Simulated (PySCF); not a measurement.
**Computed and published core binding energies of `C`**

Measured values to reproduce (core binding energies): C 1s of C1 290.80 eV [3]; C 1s of C1 290.83 eV [4]; C 1s of C1 290.84 eV [5]; C 1s of C1 290.84 eV [6]; C 1s of C1 290.84 eV [7]; C 1s of C1 290.84 eV [8]; C 1s of C1 290.91 eV [10]. Sources and the comparison follow the method.

CH₄.
Hydrogens: H2, H3, H4, H5 on C1.

The calculation used PySCF 2.14.0, delta-SCF UKS SCAN, pcX-3 on the ionised atom, pcseg-2 elsewhere, spin-free X2C. Vertical ΔSCF values, vacuum level as zero.

| atom | environment | level | this calculation (eV) | reference (eV) | difference (eV) | source |
| --- | --- | --- | --- | --- | --- | --- |
| C1 | methane carbon | C 1s | 290.76 | 290.71 | +0.05 | [1] |
| C1 | methane carbon | C 1s | 290.76 | 290.77 | -0.01 | [2] |
| C1 | methane carbon | C 1s | 290.76 | 290.80 | -0.04 | [3] |
| C1 | methane carbon | C 1s | 290.76 | 290.83 | -0.07 | [4] |
| C1 | methane carbon | C 1s | 290.76 | 290.84 | -0.08 | [5] |
| C1 | methane carbon | C 1s | 290.76 | 290.84 | -0.08 | [6] |
| C1 | methane carbon | C 1s | 290.76 | 290.84 | -0.08 | [7] |
| C1 | methane carbon | C 1s | 290.76 | 290.84 | -0.08 | [8] |
| C1 | methane carbon | C 1s | 290.76 | 290.85 | -0.09 | [9] |
| C1 | methane carbon | C 1s | 290.76 | 290.91 | -0.15 | [10] |
| C1 | methane carbon | C 1s | 290.76 | 292.08 | -1.32 | [11] |

[1] computed, CVS-FCI/ACVQZ, gas; Reference energies for non-relativistic core ionization potentials, arXiv:2604.05920 Note: vertical, non-relativistic; basis ACVQZ (aug-cc-pCVXZ family as the paper defines it).
[2] computed, CVS-ΔCCSD(T)+ΔCVS, SFX2C-1e, CBS(cc-pCVXZ, X=T,Q,5), gas; Zheng, Zhang, Jin, Southworth, Cheng, Phys. Chem. Chem. Phys. 2022, 24, 13587
[3] measured, gas; Besley, J. Chem. Theory Comput. 2021, 17, 3644 (DFT calculations of core-electron binding energies at the K-edge of heavier elements)
[4] measured, gas; Arias-Martinez, Cunha, Oosterbaan, Lee, Head-Gordon, Phys. Chem. Chem. Phys. 2022, 24, 20728 (arXiv:2204.13056)
[5] measured, gas; Wang, Chong, Molecules 2025, 30, 2887 (The role of exchange energy in modeling core-electron binding energies of strongly polar bonds) Note: vertical.
[6] measured, gas; CORE65 (Golze, Keller, Rinke, J. Phys. Chem. Lett. 2020, 11, 1840), as tabulated in Jana, Herbert, J. Chem. Phys. 2023, 158, 094111, SI
[7] measured, gas; Reference energies for non-relativistic core ionization potentials, arXiv:2604.05920
[8] measured, gas; Thomas, Saethre, Boerve, Bozek, Huttula, Kukk, J. Phys. Chem. A 2004, 108, 4983 (carbon 1s photoelectron spectroscopy of halomethanes) Note: vertical.
[9] computed, CVS-FCI/ACVTZ, gas; Reference energies for non-relativistic core ionization potentials, arXiv:2604.05920 Note: vertical, non-relativistic; basis ACVTZ (aug-cc-pCVXZ family as the paper defines it).
[10] measured, gas; Zheng, Zhang, Jin, Southworth, Cheng, Phys. Chem. Chem. Phys. 2022, 24, 13587
[11] computed, CVS-FCI/ACVDZ, gas; Reference energies for non-relativistic core ionization potentials, arXiv:2604.05920 Note: vertical, non-relativistic; basis ACVDZ (aug-cc-pCVXZ family as the paper defines it).

How well does this level of theory reproduce the measurements here?

Over the 4 different measured values (1 distinct line) the mean signed difference is -0.09 eV, the mean unsigned one 0.09 eV and the largest 0.15 eV; the computed references in the table aren't counted. The calculation is vertical and has no vibrational structure, and measured positions depend on the energy calibration.

Geometry: PBE0-D3(BJ)/def2-TZVP; no solvent, vibrations or thermal averaging.

Hardware: one thread, Arm Neoverse V1 (aarch64), on a shared host. Cost: 2.5 s of wall time, 0.41 GiB resident at most.
